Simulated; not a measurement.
**N2H3 (quartet): correlated methods under varied settings at distance N1–H4 along a hydrogen transfer = 1.266 Å**

What do other methods and options give for N2H3 (quartet) at this geometry, and how long do they take?

Computed with an electronic-structure code, Gaussian basis. Level: the settings change from run to run.

7 further runs of the same task are left out: 6 that didn't finish, 1 set aside as unsound or not needed.

## Step 1: The geometry

The geometry derives from fragments relaxed apart (PBE0/def2-TZVP) and kept rigid, so it is no stationary point. A hydrogen atom is moved between rigid fragments.

5 atoms, charge 0, spin multiplicity 4.

Atoms are counted from 1 here; the program's logs count them from 0.

Bond lengths: N1–H2 1.012 Å, N1–H3 1.012 Å, N1–H4 1.266 Å, H4–N5 1.082 Å. Angles: H2–N1–H3 107.1°, H2–N1–H4 107.1°, H3–N1–H4 107.1°, N1–H4–N5 180.0°.

## Step 2: CCSD on UHF/cc-pVDZ

File in.yaml:

```yaml
crystal:
  periodic: [false, false, false]
  atoms:
    - {symbol: N, position_ang: [-1.081428, -0.018366, -0.028586]}
    - {symbol: H, position_ang: [-1.378707, 0.949467, -0.028586]}
    - {symbol: H, position_ang: [-1.378707, -0.420665, 0.851673]}
    - {symbol: H, position_ang: [0.184572, -0.018366, -0.028587]}
    - {symbol: N, position_ang: [1.266572, -0.018365, -0.028587]}
basis:
  gaussian: {orbitals: cc-pVDZ}
magnetization: {spin_polarized: true, initial_magnetization: 3}
correlation: {method: ccsd, electrons: valence, diis_vectors: 4}
output: {forces: true}
```

Launch:

```console
$ dft run in.yaml --threads 1 --pin off --events-out ev --progress --plain --max-ram 2393MiB
```

The log of the run, cut to the lines that bear on the results:

```text
Functional definition: HF
  name "HF"
  cite "Fock, Z. Phys. 61, 126 (1930) doi:10.1007/BF01340294"
  parent pbe
[...]
404 factors; integrals over basis functions are off by at most 1.0e-3 eV
[...]
mean field -3006.87498696 eV, -110.5006176379 hartree, gradient 5.7e-6 eV, S^2 3.789683; 2 other end points of the search recorded, 0 dependent functions left out
determinant -3006.87498696 eV, -110.5006176379 hartree, with singles and doubles -3015.18631039 eV, -110.8060531401 hartree
determinant -3003.53180663 eV, -110.3777580268 hartree, with singles and doubles -3011.61089635 eV, -110.6746590978 hartree
determinant -3003.49265758 eV, -110.3763193258 hartree, with singles and doubles -3011.52462789 eV, -110.6714887902 hartree
2 core orbitals not correlated: weight in the atoms' cores, before any rotation towards them, 1.000 or more for the frozen orbitals, at most 0.000 for the correlated occupied ones
reference -3006.87498696 eV, -110.5006176379 hartree; 8, 5 occupied and 33, 36 virtual orbitals, 404 factors
second order -7.31464719 eV of doubles, -0.00000000 eV of singles
cycle   1  -8.31147581 eV  change   -1.5e-4 eV  update   1.9e-3
[...]
cycle  13  -8.31274797 eV  change   -9.4e-7 eV  update   7.1e-7
[...]
Total energy: -3015.18773494 eV, -110.8061054914 hartree
Atom 0 at    -1.081428    -0.018366    -0.028586 Å, force    -1.029302    -0.909161    -1.415118 eV/Å
Atom 1 at    -1.378707     0.949467    -0.028586 Å, force     0.027270     0.840609     0.314592 eV/Å
Atom 2 at    -1.378707    -0.420665     0.851673 Å, force     0.027271    -0.063290     0.895314 eV/Å
Atom 3 at     0.184572    -0.018366    -0.028587 Å, force    -2.819100     0.058279     0.090713 eV/Å
Atom 4 at     1.266572    -0.018365    -0.028587 Å, force     3.793860     0.073563     0.114499 eV/Å
Dipole moment:    -0.238189     0.175374     0.272971 e Å
```

Run time: 3.4 s. Hardware: 1 thread of Arm Neoverse V2, shared host.

From the report: ⟨S²⟩ of the determinant 3.790 (pure quartet: 3.75); correlation -8.3127 eV; T1 0.022; largest double amplitude 0.04.

## Step 3: MP2 on ROHF/cc-pVDZ

Edit in.yaml of step 2 so:

```diff
@@ -10,4 +10,3 @@
   gaussian: {orbitals: cc-pVDZ}
-magnetization: {spin_polarized: true, initial_magnetization: 3}
-correlation: {method: ccsd, electrons: valence, diis_vectors: 4}
-output: {forces: true}
+magnetization: {spin_polarized: false, initial_magnetization: 3}
+correlation: {method: mp2, electrons: all}
```

The command is unchanged.

The log of the run:

```text
Functional definition: HF
  name "HF"
  cite "Fock, Z. Phys. 61, 126 (1930) doi:10.1007/BF01340294"
  parent pbe
  exchange = exact_x
  correlation = 0
404 factors; integrals over basis functions are off by at most 1.0e-3 eV
mean field evaluation 1: about -3004.3896 eV, gradient 2.4e1 eV
mean field evaluation 2: about -3004.4217 eV, gradient 2.4e1 eV
mean field evaluation 4: about -3006.3059 eV, gradient 2.2e0 eV
mean field evaluation 8: about -3006.3828 eV, gradient 5.9e-1 eV
mean field evaluation 16: about -3006.4008 eV, gradient 2.9e-6 eV
mean field evaluation 32: about -3003.2272 eV, gradient 6.2e-1 eV
mean field evaluation 64: about -3002.8039 eV, gradient 9.4e0 eV
mean field -3006.40080138 eV, -110.4831916392 hartree, gradient 7.4e-6 eV, S^2 3.750000; 6 other end points of the search recorded, 0 dependent functions left out
reference -3006.40080138 eV, -110.4831916392 hartree; 10, 7 occupied and 33, 36 virtual orbitals, 404 factors
second order -7.69879541 eV of doubles, -0.26369201 eV of singles
Total energy: -3014.36328880 eV, -110.7758076547 hartree
```

Run time: 0.67 s. Hardware: 1 thread of Arm Neoverse V2, shared host.

## Step 4: HF/cc-pVDZ

Edit in.yaml of step 3 so:

```diff
@@ -11,2 +11,3 @@
 magnetization: {spin_polarized: false, initial_magnetization: 3}
-correlation: {method: mp2, electrons: all}
+hamiltonian: {xc: hf}
+output: {forces: true, orbitals: {seedname: orbitals}}
```

Same command.

The log of the run, cut to the lines that bear on the results:

```text
Functional definition: HF
  name "HF"
  cite "Fock, Z. Phys. 61, 126 (1930) doi:10.1007/BF01340294"
  parent pbe
[...]
404 factors; integrals over basis functions are off by at most 1.0e-3 eV
[...]
mean field -3006.40080138 eV, -110.4831916392 hartree, gradient 1.3e-5 eV, S^2 3.750000; 0 other end points of the search recorded, 0 dependent functions left out
[...]
reference -3006.40080138 eV, -110.4831916392 hartree; 10, 7 occupied and 33, 36 virtual orbitals, 404 factors
Total energy: -3006.40080138 eV, -110.4831916392 hartree
Atom 0 at    -1.081428    -0.018366    -0.028586 Å, force    -2.794828    -0.381769    -0.594226 eV/Å
Atom 1 at    -1.378707     0.949467    -0.028586 Å, force     0.227974     0.125030     0.259011 eV/Å
Atom 2 at    -1.378707    -0.420665     0.851673 Å, force     0.227974     0.183603     0.221379 eV/Å
Atom 3 at     0.184572    -0.018366    -0.028587 Å, force     0.357902    -0.045242    -0.070419 eV/Å
Atom 4 at     1.266572    -0.018365    -0.028587 Å, force     1.980979     0.118378     0.184255 eV/Å
Dipole moment:    -0.453771     0.187819     0.292343 e Å
```

Wall time 0.37 s (1 thread of Arm Neoverse V2, shared host).

## Step 5: CCSD(T) on ROHF/def2-mTZVP

Edit in.yaml of step 4 so:

```diff
@@ -9,5 +9,5 @@
 basis:
-  gaussian: {orbitals: cc-pVDZ}
+  gaussian: {orbitals: def2-mTZVP}
 magnetization: {spin_polarized: false, initial_magnetization: 3}
-hamiltonian: {xc: hf}
-output: {forces: true, orbitals: {seedname: orbitals}}
+correlation: {method: ccsd_t, electrons: outside_noble_gas}
+output: {forces: true}
```

The command is unchanged.

The log of the run, cut to the lines that bear on the results:

```text
Functional definition: HF
  name "HF"
  cite "Fock, Z. Phys. 61, 126 (1930) doi:10.1007/BF01340294"
  parent pbe
[...]
417 factors; integrals over basis functions are off by at most 1.0e-3 eV
[...]
mean field -3006.96040790 eV, -110.5037567993 hartree, gradient 2.7e-6 eV, S^2 3.750000; 6 other end points of the search recorded, 0 dependent functions left out
determinant -3006.96040790 eV, -110.5037567993 hartree, with singles and doubles -3015.72808290 eV, -110.8259629127 hartree
determinant -3003.89692947 eV, -110.3911760434 hartree, with singles and doubles -3012.25877635 eV, -110.6984682486 hartree
2 core orbitals not correlated: weight in the atoms' cores, before any rotation towards them, 1.000 or more for the frozen orbitals, at most 0.000 for the correlated occupied ones
reference -3006.96040790 eV, -110.5037567993 hartree; 8, 5 occupied and 37, 40 virtual orbitals, 417 factors
second order -7.60845934 eV of doubles, -0.27607323 eV of singles
cycle   1  -8.76750314 eV  change    1.7e-4 eV  update   3.3e-3
[...]
cycle  13  -8.77045122 eV  change    2.0e-7 eV  update   3.5e-7
perturbative correction -0.22000151 eV, -0.0080849064 hartree
[...]
Total energy: -3015.95086063 eV, -110.8341498431 hartree
Atom 0 at    -1.081428    -0.018366    -0.028586 Å, force    -1.176597    -0.619938    -0.964939 eV/Å
Atom 1 at    -1.378707     0.949467    -0.028586 Å, force     0.033723     0.680118     0.145124 eV/Å
Atom 2 at    -1.378707    -0.420665     0.851673 Å, force     0.033723    -0.150712     0.678902 eV/Å
Atom 3 at     0.184572    -0.018366    -0.028587 Å, force    -2.759019     0.033377     0.051954 eV/Å
Atom 4 at     1.266572    -0.018365    -0.028587 Å, force     3.868169     0.057155     0.088959 eV/Å
Dipole moment:    -0.246945     0.201851     0.314183 e Å
```

Run time: 6 s. Hardware: 1 thread of Arm Neoverse V2, shared host.

From the report: correlation -8.9905 eV; T1 0.035; largest double amplitude 0.05.

## Step 6: All runs side by side

Where basis and cores are those of an earlier UCCSDT(Q)/cc-pVDZ run (-3015.4040 eV), and the state is the same kind, the miss against it is given.

| level | correlated | functions | energy (eV) | from UCCSDT(Q) (meV) | time |
| --- | --- | --- | --- | --- | --- |
| CCSD on UHF/cc-pVDZ | valence | 43 | -3015.1877 | 216.2 | 3.4 s |
| MP2 on ROHF/cc-pVDZ | all | 43 | -3014.3633 |  | 0.67 s |
| HF/cc-pVDZ |  | 43 | -3006.4008 | 9003.2 | 0.37 s |
| CCSD(T) on ROHF/def2-mTZVP | outside noble gas | 47 | -3015.9509 |  | 6 s |

## Step 7: Summary of results

| quantity | value |
| --- | --- |
| runs | 4 |
| quickest | HF/cc-pVDZ, 0.37 s |
| slowest | CCSD(T) on ROHF/def2-mTZVP, 6 s |

What this shows: Total energies in different bases, with other cores or another treatment of relativity can't be set against each other. CCSD(T) on ROHF/def2-mTZVP took 16 times as long as HF/cc-pVDZ; the jobs differ in more than the method. Hartree-Fock, CASSCF and CASCI lack dynamic correlation by design.
